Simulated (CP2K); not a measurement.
**C3H6O (propylene oxide) at PBE0/def2-SVP**

Aim: the energy change on altering one bond length of C3H6O (propylene oxide) at PBE0/def2-SVP, from 2 runs. 

The results are computed with CP2K 2026.2.

**Measured values to compare with.**

NIST CCCBDB quotes, for the gas: dipole moment 2.01 D.

The runs below are set against these values where they give the same quantity.

### 1 The structure to begin with

The species is C3H6O (10 atoms), meant as a singlet with charge 0. SMILES: `CC1CO1`. Geometry: relaxed at PBE0-D4/def2-TZVP.

Bond lengths: C1–C2 1.495 Å, C2–C3 1.459 Å, C2–O4 1.420 Å, C3–O4 1.418 Å, C1–H5 1.091 Å, C1–H6 1.093 Å, C1–H7 1.093 Å, C2–H8 1.090 Å, C3–H9 1.088 Å, C3–H10 1.087 Å. Some angles: C1–C2–C3 122.2°, C1–C2–O4 116.7°, C3–C2–O4 59.0°, C2–C3–O4 59.1°, C2–O4–C3 61.9°, C1–C2–H8 115.7°, C3–C2–H8 117.1°, O4–C2–H8 113.3°, C2–C1–H5 110.5°, C2–C1–H6 110.6°.

### 2 The energy at PBE0/def2-SVP

File run.inp:

```
&GLOBAL
  PROJECT_NAME run
  RUN_TYPE ENERGY
  PRINT_LEVEL MEDIUM
&END GLOBAL

&FORCE_EVAL
  METHOD QUICKSTEP
  &DFT
    BASIS_SET_FILE_NAME ./def2_svp.basis
    POTENTIAL_FILE_NAME POTENTIAL
    CHARGE 0
    MULTIPLICITY 1
    &QS
      METHOD GAPW
      EPS_DEFAULT 1.0E-10
    &END QS
    # plane-wave cutoff in Ry
    &MGRID
      CUTOFF 280
      REL_CUTOFF 50
      NGRIDS 4
    &END MGRID
    # isolated system
    &POISSON
      PERIODIC NONE
      POISSON_SOLVER MULTIPOLE
    &END POISSON
    # self-consistent field
    &SCF
      SCF_GUESS ATOMIC
      EPS_SCF 1.0E-07
      MAX_SCF 100
      ADDED_MOS 3
      &DIAGONALIZATION
        ALGORITHM STANDARD
      &END DIAGONALIZATION
      &MIXING
        METHOD DIRECT_P_MIXING
        ALPHA 0.4
      &END MIXING
    &END SCF
    # functional
    &XC
      &XC_FUNCTIONAL
        &HYB_GGA_XC_PBEH
        &END HYB_GGA_XC_PBEH
      &END XC_FUNCTIONAL
      # exact exchange
      &HF
        FRACTION 0.25
        &SCREENING
          EPS_SCHWARZ 1.0E-10
          SCREEN_ON_INITIAL_P F
        &END SCREENING
        &INTERACTION_POTENTIAL
          POTENTIAL_TYPE COULOMB
        &END INTERACTION_POTENTIAL
        &MEMORY
          MAX_MEMORY 1050
        &END MEMORY
      &END HF
    &END XC
    # extra output
    &PRINT
      &MOMENTS
        PERIODIC F
        REFERENCE COM
        MAX_MOMENT 1
      &END MOMENTS
      &MO ON
        ENERGIES T
        OCCUPATION_NUMBERS T
        NDIGITS 6
        &EACH
          QS_SCF 0
        &END EACH
        ADD_LAST NUMERIC
      &END MO
      &LOWDIN ON
      &END LOWDIN
      &HIRSHFELD OFF
      &END HIRSHFELD
    &END PRINT
  &END DFT
  &SUBSYS
    # box in angstrom
    &CELL
      ABC [angstrom] 10 9.8 11.2
      PERIODIC NONE
    &END CELL
    &COORD
      C      0.210800     0.403200    -1.162600
      C      0.448800    -0.233800     0.169000
      C     -0.546800    -0.202400     1.234900
      O     -0.330600    -1.380700     0.475800
      H     -0.858600     0.462700    -1.372600
      H      0.629100     1.412900    -1.185300
      H      0.685000    -0.176600    -1.958300
      H      1.492600    -0.328400     0.468200
      H     -1.496300     0.297800     1.056000
      H     -0.234000    -0.254600     2.274900
    &END COORD
    &TOPOLOGY
      &CENTER_COORDINATES
      &END CENTER_COORDINATES
    &END TOPOLOGY
    &KIND C
      BASIS_SET def2-SVP
      POTENTIAL ALL
      LEBEDEV_GRID 194
      RADIAL_GRID 100
    &END KIND
    &KIND O
      BASIS_SET def2-SVP
      POTENTIAL ALL
      LEBEDEV_GRID 194
      RADIAL_GRID 100
    &END KIND
    &KIND H
      BASIS_SET def2-SVP
      POTENTIAL ALL
      LEBEDEV_GRID 194
      RADIAL_GRID 100
    &END KIND
  &END SUBSYS
&END FORCE_EVAL
```

Launch:

```sh
$ OMP_NUM_THREADS=1 cp2k.psmp -i run.inp -o run.out
```

The program printed:

```text
CP2K| version string:                                       CP2K version 2026.2
[...]
 GLOBAL| Method name                                                        CP2K
[...]
 GLOBAL| Run type                                                         ENERGY
[...]
 DFT| Spin restricted Kohn-Sham (RKS) calculation                            RKS
 DFT| Multiplicity                                                             1
[...]
 DFT| Charge                                                                   0
[...]
 FUNCTIONAL| HYB_GGA_XC_PBEH:
[...]
 QS| Method:                                                                GAPW
[...]
 QS| Density cutoff [a.u.]:                                                140.0
[...]
 QS| Relative density cutoff [a.u.]:                                        25.0
[...]
                             - Atoms:                                         10
[...]
                             - Spherical basis functions:                     86
[...]
 Number of electrons:                                                         32
[...]
     1 P_Mix/Diag. 0.40E+00    2.9     0.51504517      -193.6694958306 -1.94E+02
[...]
    15 DIIS/Diag.  0.67E-07    1.2     0.00000001      -192.7421744416  2.84E-14
  *** SCF run converged in    15 steps ***
[...]
  Overlap energy of the core charge distribution:               0.00000565737421
  Self energy of the core charge distribution:               -168.71120383823850
  Core Hamiltonian energy:                                    -25.19381429595873
  Hartree energy:                                              59.87705428881890
  Exchange-correlation energy:                                 -9.08780489572000
  Hartree-Fock Exchange energy:                                -6.46935675663303
[...]
                     Mulliken Population Analysis
 #  Atom  Element  Kind  Atomic population                           Net charge
       1     C        1          5.994429                              0.005571
       2     C        1          6.056348                             -0.056348
       3     C        1          5.872698                              0.127302
       4     O        2          8.353926                             -0.353926
       5     H        3          0.963842                              0.036158
       6     H        3          0.951530                              0.048470
       7     H        3          0.946209                              0.053791
       8     H        3          0.954129                              0.045871
       9     H        3          0.956652                              0.043348
      10     H        3          0.950238                              0.049762
 # Total charge                             32.000000                  0.000000
[...]
  Dipole moment [Debye]
    X=  0.4858718E+00 Y=  0.1912481E+01 Z=  0.9409920E-01  Total=      1.9754775
 ENERGY| Total FORCE_EVAL ( QS ) energy [hartree]           -192.742174441605727
[...]
```

Run time: 20 s. Hardware: 1 thread of Arm Neoverse V2, shared host; peak memory 0.66 GiB.

### 3 The distorted shape

File calc.inp:

```
&GLOBAL
  PROJECT_NAME calc
  RUN_TYPE ENERGY
  PRINT_LEVEL MEDIUM
&END GLOBAL

&FORCE_EVAL
  METHOD QUICKSTEP
  &DFT
    BASIS_SET_FILE_NAME ./def2_svp.basis
    POTENTIAL_FILE_NAME POTENTIAL
    CHARGE 0
    MULTIPLICITY 1
    &QS
      METHOD GAPW
      EPS_DEFAULT 1.0E-10
    &END QS
    &MGRID
      CUTOFF 280
      REL_CUTOFF 50
      NGRIDS 4
    &END MGRID
    &POISSON
      PERIODIC NONE
      POISSON_SOLVER MULTIPOLE
    &END POISSON
    # SCF settings
    &SCF
      SCF_GUESS ATOMIC
      EPS_SCF 1.0E-07
      MAX_SCF 150
      ADDED_MOS 3
      &DIAGONALIZATION
        ALGORITHM STANDARD
      &END DIAGONALIZATION
      &MIXING
        METHOD DIRECT_P_MIXING
        ALPHA 0.4
      &END MIXING
    &END SCF
    &XC
      &XC_FUNCTIONAL
        &HYB_GGA_XC_PBEH
        &END HYB_GGA_XC_PBEH
      &END XC_FUNCTIONAL
      # exact exchange
      &HF
        FRACTION 0.25
        &SCREENING
          EPS_SCHWARZ 1.0E-10
          SCREEN_ON_INITIAL_P F
        &END SCREENING
        &INTERACTION_POTENTIAL
          POTENTIAL_TYPE COULOMB
        &END INTERACTION_POTENTIAL
        &MEMORY
          MAX_MEMORY 1050
        &END MEMORY
      &END HF
    &END XC
    # extra output
    &PRINT
      &MOMENTS
        PERIODIC F
        REFERENCE COM
        MAX_MOMENT 1
      &END MOMENTS
      &MO ON
        ENERGIES T
        OCCUPATION_NUMBERS T
        NDIGITS 6
        &EACH
          QS_SCF 0
        &END EACH
        ADD_LAST NUMERIC
      &END MO
      &LOWDIN ON
      &END LOWDIN
      &HIRSHFELD OFF
      &END HIRSHFELD
      &MO_MOLDEN ON
        NDIGITS 8
      &END MO_MOLDEN
    &END PRINT
  &END DFT
  &SUBSYS
    # vacuum box
    &CELL
      ABC [angstrom] 10.8 9.8 11.2
      PERIODIC NONE
    &END CELL
    &COORD
      C      5.195134     5.287100     4.279100
      C      5.433134     4.650100     5.610700
      C      4.437534     4.681500     6.676600
      O      4.653734     3.503200     5.917500
      H      4.125734     5.346600     4.069100
      H      5.613434     6.296800     4.256400
      H      5.669334     4.707300     3.483400
      H      7.311967     4.479821     6.149258
      H      3.488034     5.181700     6.497700
      H      4.750334     4.629300     7.716600
    &END COORD
    &KIND C
      BASIS_SET def2-SVP
      POTENTIAL ALL
      LEBEDEV_GRID 194
      RADIAL_GRID 100
    &END KIND
    &KIND O
      BASIS_SET def2-SVP
      POTENTIAL ALL
      LEBEDEV_GRID 194
      RADIAL_GRID 100
    &END KIND
    &KIND H
      BASIS_SET def2-SVP
      POTENTIAL ALL
      LEBEDEV_GRID 194
      RADIAL_GRID 100
    &END KIND
  &END SUBSYS
&END FORCE_EVAL
```

Launch:

```sh
$ OMP_NUM_THREADS=1 cp2k.psmp -i calc.inp > calc.out 2>&1
```

The program printed (excerpt; [...] marks lines left out):

```text
CP2K| version string:                                       CP2K version 2026.2
[...]
 GLOBAL| Method name                                                        CP2K
[...]
 GLOBAL| Run type                                                         ENERGY
[...]
 DFT| Spin restricted Kohn-Sham (RKS) calculation                            RKS
 DFT| Multiplicity                                                             1
[...]
 DFT| Charge                                                                   0
[...]
 FUNCTIONAL| HYB_GGA_XC_PBEH:
[...]
 QS| Method:                                                                GAPW
[...]
 QS| Density cutoff [a.u.]:                                                140.0
[...]
 QS| Relative density cutoff [a.u.]:                                        25.0
[...]
                             - Atoms:                                         10
[...]
                             - Spherical basis functions:                     86
[...]
 Number of electrons:                                                         32
[...]
     1 P_Mix/Diag. 0.40E+00    3.0     0.50994026      -193.4237204678 -1.93E+02
[...]
    16 DIIS/Diag.  0.56E-07    1.3     0.00000004      -192.6199752640 -3.13E-13
  *** SCF run converged in    16 steps ***
[...]
  Overlap energy of the core charge distribution:               0.00000477857790
  Self energy of the core charge distribution:               -168.71120383823850
  Core Hamiltonian energy:                                    -25.60970077264870
  Hartree energy:                                              60.24527457576423
  Exchange-correlation energy:                                 -8.94699851187414
  Hartree-Fock Exchange energy:                                -6.41226079246862
[...]
                     Mulliken Population Analysis
 #  Atom  Element  Kind  Atomic population                           Net charge
       1     C        1          6.003708                             -0.003708
       2     C        1          6.076572                             -0.076572
       3     C        1          5.871098                              0.128902
       4     O        2          8.307988                             -0.307988
[...]
  Dipole moment [Debye]
    X= -0.9489546E+00 Y=  0.1913320E+01 Z= -0.2727412E+00  Total=      2.1530667
 ENERGY| Total FORCE_EVAL ( QS ) energy [hartree]           -192.619975264019899
[...]
```

Wall time 23 s (1 thread of Arm Neoverse V2, shared host); peak memory 0.71 GiB.

### 4 Outcome

At PBE0/def2-SVP:

| quantity | value |
| --- | --- |
| first shape: total energy | -192.74217 Eh |
| first shape: dipole moment | 1.98 D |
| first shape: HOMO energy | -7.60 eV |
| first shape: LUMO energy | 2.21 eV |
| first shape: HOMO–LUMO gap | 9.82 eV |
| distorted shape: total energy | -192.61998 Eh |
| distorted shape: dipole moment | 2.15 D |
| distorted shape: HOMO energy | -7.29 eV |
| distorted shape: LUMO energy | -1.53 eV |
| distorted shape: HOMO–LUMO gap | 5.76 eV |
| energy change with the C2–H8 bond stretched from 1.090 to 1.962 Å | 3.325 eV |

What this shows: With the C2–H8 bond stretched from 1.090 to 1.962 Å the energy rises by 3.33 eV (77 kcal/mol). The first shape isn't relaxed at this level, so the change isn't measured from a minimum. A restricted reference can't describe the breaking bond well at this length. Experiment gives 2.01 D for the dipole moment (NIST CCCBDB), so the computed value is 0.03 D (1.7 %) too low.
